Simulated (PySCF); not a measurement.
# Pentane, 1-chloro- (C₅H₁₁Cl): electronic excitations at several levels of theory

Aim: compute the electronic excitations of Pentane, 1-chloro- (C₅H₁₁Cl) (`CCCCCCl`) at several levels, and see how far they spread and what each costs.

Programs: PySCF 2.14.0, with density-fitted response routines of our own. Each step states its level of theory. These are calculated values for one molecule in the gas phase, unless marked as measured. Atoms count from 0, in the outputs and in this text.

**Experimental background.**

From NIST CCCBDB Release 22 (SRD 101), experimental dipoles, for the gas: dipole moment 2.16 D.

NIST CCCBDB Release 22 (SRD 101), experimental polarizabilities reports, for the gas: polarisability 12 Å³.

How close the calculation comes is told below.

## 1. The molecule as given

17 atoms, charge 0, multiplicity 1; geometry from: MMFF94s.

Bonds of the start (Å): C0–C1 1.52, C1–C2 1.53, C2–C3 1.53, C3–C4 1.52, C4–Cl5 1.78, C0–H6 1.09, C0–H7 1.09, C0–H8 1.09, C1–H9 1.10, C1–H10 1.10, C2–H11 1.10, C2–H12 1.10, C3–H13 1.10, C3–H14 1.10, C4–H15 1.09, C4–H16 1.09.

## 2. Relaxing the molecule at PBE0-D3(BJ)/def2-SVP

The job: settings as JSON, then the geometry in Å.

```
{"job": {"xc": "PBE0", "basis": "def2-SVP", "d3": "d3bj", "grid": 1, "kind": "geom"}, "charge": 0, "multiplicity": 1}
C     -2.556850     0.222897     0.352335
C     -1.268686    -0.581807     0.284542
C     -0.044947     0.327916     0.178857
C      1.249051    -0.485159     0.110870
C      2.464323     0.426740     0.005717
Cl     3.957817    -0.536050    -0.072124
H     -2.682394     0.838671    -0.543989
H     -3.418894    -0.447283     0.427509
H     -2.561970     0.882320     1.226104
H     -1.309462    -1.253411    -0.580898
H     -1.189704    -1.210004     1.179433
H     -0.011202     1.000419     1.044747
H     -0.130960     0.957019    -0.715566
H      1.212753    -1.157714    -0.755115
H      1.332541    -1.114312     1.005730
H      2.419014     1.043021    -0.897228
H      2.539572     1.086738     0.875146
```

Command:

```bash
$ OMP_NUM_THREADS=1 python probes_run.py task.json out
```

One launch serves the whole session: the jobs run in the order shown.

Output:

```text
step   0  E = -656.69346977  max force = 0.017864
step   1  E = -656.69457936  max force = 0.002268
step   2  E = -656.69462277  max force = 0.000368
step   3  E = -656.69462512  max force = 0.000108
optimisation converged
```

Run time: 30 s. Hardware: 1 thread of Intel Xeon Platinum 8488C, shared host; peak memory 0.65 GiB.

Step by step:

| step | energy from step 0 (eV) | largest force component (eV/Å) |
| --- | --- | --- |
| 0 | 0.0000 | 0.9186 |
| 1 | -0.0302 | 0.1166 |
| 2 | -0.0314 | 0.0189 |
| 3 | -0.0314 | 0.0056 |

Close pairs (by a distance rule), those that changed most:

| bond | before (Å) | after (Å) | change (Å) |
| --- | --- | --- | --- |
| C4–Cl5 | 1.779 | 1.790 | +0.011 |
| C3–C4 | 1.523 | 1.513 | -0.010 |
| C2–H11 | 1.097 | 1.105 | +0.008 |
| C2–H12 | 1.097 | 1.105 | +0.008 |
| C1–H9 | 1.096 | 1.104 | +0.008 |
| C1–H10 | 1.096 | 1.104 | +0.008 |
| C0–H6 | 1.095 | 1.102 | +0.007 |
| C0–H8 | 1.095 | 1.102 | +0.007 |

The end geometry stands in the next job.

| at the end point | value |
| --- | --- |
| point group (found at 0.08 Å tolerance) | Cs |
| rotational constants (GHz, main isotopes) | 15.038, 0.792, 0.770 |
| dipole moment (D) | 2.12 |

## 3. Ultraviolet spectrum: CAM-B3LYP/def2-SVPD

The job: settings as JSON, then the geometry in Å.

```
{"job": {"kind": "uv", "xc": "CAM-B3LYP", "basis": "def2-SVPD", "ip": true}, "charge": 0, "multiplicity": 1}
C     -2.573567     0.250240     0.380928
C     -1.285256    -0.553289     0.309238
C     -0.039906     0.313671     0.177639
C      1.249844    -0.493317     0.104911
C      2.472556     0.387088    -0.032199
Cl     3.978096    -0.576895    -0.122858
H     -2.708628     0.870538    -0.519793
H     -3.454505    -0.403195     0.469093
H     -2.574542     0.928551     1.249347
H     -1.329059    -1.252557    -0.544235
H     -1.190430    -1.186672     1.208734
H      0.008358     1.013386     1.032000
H     -0.131103     0.947115    -0.723618
H      1.213263    -1.189601    -0.749691
H      1.358039    -1.118137     1.007325
H      2.430223     0.996802    -0.946243
H      2.579770     1.065643     0.826371
```

Method: TDDFT CAM-B3LYP/def2-SVPD, vertical, gas phase, core orbitals frozen in the response.

Output:

```text
coarse grid: 13880 points
cycle   1  E = -656.8649339748  dE =  4.350e-01  |g| = 3.155e-01  |ddm| = 5.163e+00
cycle   2  E = -656.8762358475  dE = -1.130e-02  |g| = 2.776e-01  |ddm| = 1.142e+00
cycle   3  E = -656.8953112630  dE = -1.908e-02  |g| = 3.533e-02  |ddm| = 4.869e-01
cycle   4  E = -656.8955973551  dE = -2.861e-04  |g| = 1.749e-02  |ddm| = 8.354e-02
cycle   5  E = -656.8956750405  dE = -7.769e-05  |g| = 2.657e-03  |ddm| = 3.191e-02
cycle   6  E = -656.8956771170  dE = -2.076e-06  |g| = 8.292e-04  |ddm| = 7.131e-03
final grid: 126880 points
cycle   7  E = -656.9846681675  dE = -3.524e-05  |g| = 4.029e-03  |ddm| = 6.937e-02
cycle   8  E = -656.9846686702  dE = -5.027e-07  |g| = 3.805e-03  |ddm| = 1.312e-02
cycle   9  E = -656.9846724346  dE = -3.764e-06  |g| = 2.254e-04  |ddm| = 5.492e-03
cycle  10  E = -656.9846724441  dE = -9.583e-09  |g| = 1.605e-04  |ddm| = 7.476e-04
cycle  11  E = -656.9846724508  dE = -6.680e-09  |g| = 1.583e-05  |ddm| = 2.728e-04
cycle  12  E = -656.9846724509  dE = -8.311e-11  |g| = 5.958e-06  |ddm| = 3.966e-05
converged SCF energy = -656.9846724509

Static polarisability (au): isotropic 78.107, principal 65.862 70.506 97.953

Singlet excitations
state   eV       nm        f      main configurations
  1   7.3950    167.7   0.00190   H-1->L+1 0.32, H-1->L 0.30, H-1->L+3 0.15
  2   7.4395    166.7   0.00363   H->L 0.32, H->L+1 0.31, H->L+3 0.15
  3   8.1999    151.2   0.02093   H-1->L+2 0.55, H-1->L 0.26, H-1->L+3 0.11
  4   8.2542    150.2   0.04015   H->L+2 0.57, H->L 0.26, H->L+3 0.09
  5   8.8648    139.9   0.00209   H-2->L 0.77, H-2->L+1 0.10
  6   8.9374    138.7   0.01747   H->L+1 0.29, H->L+3 0.23, H->L+5 0.11
  7   9.0037    137.7   0.01376   H->L+4 0.44, H-1->L+3 0.20, H-1->L+6 0.09
  8   9.0327    137.3   0.04032   H-1->L+4 0.52
  9   9.0437    137.1   0.00178   H->L+4 0.43, H-1->L+3 0.22, H-1->L+1 0.10
 10   9.1103    136.1   0.07215   H-1->L+4 0.30, H->L+3 0.21, H->L+2 0.11

Triplet excitations (Tamm-Dancoff, eV): 6.7111 6.7649 7.9969 8.0863
Vertical ionisation energy (delta-SCF) = 10.7733 eV
```

Run time: 3.8 min. Hardware: 1 thread of Intel Xeon Platinum 8488C, shared host; peak memory 0.99 GiB.

The orbitals next to the gap, with their largest atomic shares:

| orbital | eV | atoms |
| --- | --- | --- |
| HOMO−3 | -11.01 | C1 24 %, C2 21 %, C0 14 % |
| HOMO−2 | -10.73 | C1 21 %, C2 19 %, H9 9 % |
| HOMO−1 | -9.77 | Cl5 76 %, C4 14 %, H15 4 % |
| HOMO | -9.75 | Cl5 72 %, C4 10 %, C3 8 % |
| LUMO | 1.23 | Cl5 15 %, C2 12 %, C0 9 % |
| LUMO+1 | 1.57 | Cl5 24 %, C0 15 %, C1 9 % |
| LUMO+2 | 1.83 | Cl5 36 %, C4 12 %, C3 8 % |

With each of the 10 states as a Gaussian band of 0.4 eV half-width at 1/e, the curve within the window shown has maxima at 150 nm (ε 2,600), 137 nm (ε 5,900) L/(mol cm). Beyond the last state computed it falls off for lack of states. The curve at chosen wavelengths:

(nm, ε (L/mol/cm)): (132, 2752), (134, 4442), (136, 5643), (138, 5790), (140, 4968), (142, 3795), (144, 2904), (146, 2542), (148, 2549), (150, 2602), (152, 2462), (154, 2086), (156, 1582), (158, 1094), (160, 720), (162, 483), (164, 355), (166, 291), (168, 251), (170, 215), (172, 176), (174, 134), (176, 96), (178, 64), (180, 40), (182, 23)

Ground-state properties from the same run:

```
           property  computed  measured
  dipole moment (D)      2.35      2.16
polarisability (Å³)     11.57     12.00
 HOMO–LUMO gap (eV)     10.99         –
      −ε(HOMO) (eV)      9.75         –
```

Measured: gas; NIST CCCBDB Release 22 (SRD 101), experimental dipoles; gas; NIST CCCBDB Release 22 (SRD 101), experimental polarizabilities.

## 4. Ultraviolet spectrum: wB97X-D/def2-SVPD

The job, as its differences from that of step 3:

```diff
@@ -1,2 +1,2 @@
-{"job": {"kind": "uv", "xc": "CAM-B3LYP", "basis": "def2-SVPD", "ip": true}, "charge": 0, "multiplicity": 1}
+{"job": {"kind": "uv", "xc": "wB97X-D", "basis": "def2-SVPD", "ip": true}, "charge": 0, "multiplicity": 1}
 C     -2.573567     0.250240     0.380928
```

Level: TDDFT wB97X-D/def2-SVPD, vertical, gas phase, core orbitals frozen in the response.

Output:

```text
coarse grid: 13880 points
cycle   1  E = -656.9179095702  dE =  4.822e-01  |g| = 3.015e-01  |ddm| = 4.914e+00
cycle   2  E = -656.9319329536  dE = -1.402e-02  |g| = 2.459e-01  |ddm| = 1.147e+00
cycle   3  E = -656.9467449458  dE = -1.481e-02  |g| = 3.040e-02  |ddm| = 4.851e-01
cycle   4  E = -656.9470114856  dE = -2.665e-04  |g| = 1.320e-02  |ddm| = 7.704e-02
cycle   5  E = -656.9470581649  dE = -4.668e-05  |g| = 2.041e-03  |ddm| = 2.749e-02
cycle   6  E = -656.9470597729  dE = -1.608e-06  |g| = 7.571e-04  |ddm| = 6.867e-03
final grid: 126880 points
cycle   7  E = -657.0330429220  dE = -8.721e-05  |g| = 4.232e-03  |ddm| = 1.495e-01
cycle   8  E = -657.0330456500  dE = -2.728e-06  |g| = 3.105e-03  |ddm| = 1.872e-02
cycle   9  E = -657.0330480329  dE = -2.383e-06  |g| = 4.768e-04  |ddm| = 5.616e-03
cycle  10  E = -657.0330480992  dE = -6.637e-08  |g| = 1.979e-04  |ddm| = 1.862e-03
cycle  11  E = -657.0330481097  dE = -1.051e-08  |g| = 2.685e-05  |ddm| = 4.311e-04
cycle  12  E = -657.0330481100  dE = -2.453e-10  |g| = 1.061e-05  |ddm| = 1.073e-04
converged SCF energy = -657.0330481100

Static polarisability (au): isotropic 77.903, principal 65.581 70.407 97.720

Singlet excitations
state   eV       nm        f      main configurations
  1   7.4728    165.9   0.00190   H-1->L 0.49, H-1->L+1 0.29, H-1->L+2 0.10
  2   7.5213    164.8   0.00449   H->L 0.51, H->L+1 0.27, H->L+2 0.08
  3   8.4819    146.2   0.02346   H-1->L+2 0.67, H-1->L 0.17
  4   8.5528    145.0   0.04506   H->L+2 0.65, H->L 0.16
  5   9.1006    136.2   0.00246   H-2->L 0.64, H-2->L+1 0.22
  6   9.2717    133.7   0.01254   H->L+3 0.29, H->L+1 0.18, H->L+5 0.09
  7   9.2930    133.4   0.01802   H->L+4 0.55, H-1->L+3 0.19, H-1->L+6 0.11
  8   9.3177    133.1   0.08417   H-1->L+4 0.65, H-1->L+7 0.10
  9   9.3634    132.4   0.00414   H->L+4 0.30, H-1->L+3 0.28, H-1->L+6 0.14
 10   9.3953    132.0   0.07536   H->L+3 0.28, H->L+6 0.18, H-3->L 0.11

Triplet excitations (Tamm-Dancoff, eV): 6.8194 6.8674 8.3986 8.4557
Vertical ionisation energy (delta-SCF) = 10.7646 eV
```

It took 4.5 min on 1 thread of Intel Xeon Platinum 8488C, shared host; peak memory 0.92 GiB.

In short: HOMO -10.24 eV, LUMO 2.20 eV; lowest singlet 7.47 eV.

## 5. TDDFT and polarisability: LC-wPBE/def2-SVPD

The job, as its differences from that of step 4:

```diff
@@ -1,2 +1,2 @@
-{"job": {"kind": "uv", "xc": "wB97X-D", "basis": "def2-SVPD", "ip": true}, "charge": 0, "multiplicity": 1}
+{"job": {"kind": "uv", "xc": "LC-wPBE", "basis": "def2-SVPD", "ip": true}, "charge": 0, "multiplicity": 1}
 C     -2.573567     0.250240     0.380928
```

Method: TDDFT LC-wPBE/def2-SVPD, vertical, gas phase, core orbitals frozen in the response.

Output:

```text
coarse grid: 13880 points
cycle   1  E = -656.7165322967  dE =  6.126e-01  |g| = 3.286e-01  |ddm| = 4.922e+00
cycle   2  E = -656.7390335630  dE = -2.250e-02  |g| = 2.452e-01  |ddm| = 1.157e+00
cycle   3  E = -656.7534755232  dE = -1.444e-02  |g| = 3.302e-02  |ddm| = 4.987e-01
cycle   4  E = -656.7539140177  dE = -4.385e-04  |g| = 9.252e-03  |ddm| = 9.886e-02
cycle   5  E = -656.7539413849  dE = -2.737e-05  |g| = 2.272e-03  |ddm| = 2.758e-02
cycle   6  E = -656.7539434372  dE = -2.052e-06  |g| = 8.286e-04  |ddm| = 9.510e-03
final grid: 126880 points
cycle   7  E = -656.8572357061  dE = -2.934e-05  |g| = 3.941e-03  |ddm| = 6.616e-02
cycle   8  E = -656.8572378407  dE = -2.135e-06  |g| = 2.800e-03  |ddm| = 1.275e-02
cycle   9  E = -656.8572397595  dE = -1.919e-06  |g| = 1.964e-04  |ddm| = 4.220e-03
cycle  10  E = -656.8572397703  dE = -1.083e-08  |g| = 1.159e-04  |ddm| = 7.706e-04
cycle  11  E = -656.8572397739  dE = -3.536e-09  |g| = 1.557e-05  |ddm| = 2.279e-04
cycle  12  E = -656.8572397740  dE = -1.359e-10  |g| = 5.714e-06  |ddm| = 5.624e-05
converged SCF energy = -656.8572397740

Static polarisability (au): isotropic 75.930, principal 64.282 68.652 94.854

Singlet excitations
state   eV       nm        f      main configurations
  1   7.6438    162.2   0.00105   H-1->L+1 0.29, H-1->L 0.20, H-1->L+2 0.16
  2   7.7098    160.8   0.00268   H->L+1 0.27, H->L 0.21, H->L+2 0.14
  3   8.8805    139.6   0.02741   H-1->L+2 0.63, H-1->L 0.17
  4   8.9822    138.0   0.05418   H->L+2 0.62, H->L 0.17
  5   9.5032    130.5   0.00181   H-2->L 0.69, H-2->L+1 0.11
  6   9.7877    126.7   0.07324   H-1->L+4 0.77, H-1->L+7 0.11
  7   9.7943    126.6   0.02189   H->L+4 0.62, H-1->L+3 0.08
  8   9.8012    126.5   0.03766   H-3->L 0.20, H-4->L 0.14, H->L+1 0.14
  9   9.8545    125.8   0.00036   H-5->L 0.37, H-2->L+1 0.19
 10   9.8913    125.3   0.09378   H->L+3 0.26, H->L+6 0.21, H-3->L 0.10

Triplet excitations (Tamm-Dancoff, eV): 6.8589 6.9195 8.5965 8.7393
Vertical ionisation energy (delta-SCF) = 11.0243 eV
```

Run time: 3.9 min. Hardware: 1 thread of Intel Xeon Platinum 8488C, shared host; peak memory 0.92 GiB.

Key values: HOMO -11.18 eV, LUMO 2.37 eV; lowest singlet 7.64 eV.

[end of part 1 of 2]
